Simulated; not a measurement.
BP (zinc blende, F-43m), r²SCAN in a plane-wave PAW code, all energies at zero smearing, with the estimated change up to a 700 eV cutoff added, with one set of potentials and settings (totals compare only within such a set). Cell of 2 atoms (1 P, 1 B): -916.688 eV.

```csv
element,reference phase,E (eV/atom)
P,"Cmce, 4 atoms in the cell",-759.1646
B,"R-3m, 12 atoms in the cell",-156.5544
```

Formation energy per atom, worked out: (-916.688 − 1×(-759.1646) − 1×(-156.5544))/2 = -0.485 eV/atom (-47 kJ per mol of atoms), at 0 K, without zero-point energy or fitted corrections.

Measured, for comparison: ΔH_f (eV/atom) -0.60 [room temperature; 298 K; as given in Amanda Wang, Ryan Kingsbury, Matthew McDermott et al., Scientific Reports (2021), doi:10.1038/s41598-021-94550-5] against -0.48. The calculation is for a static lattice.

The cell was relaxed with r²SCAN under the symmetry of its start; phonons on a q-mesh show no instability. The references are the lowest solids computed at this level, not always the standard phases.

Potentials: the later of the program's two PAW sets.
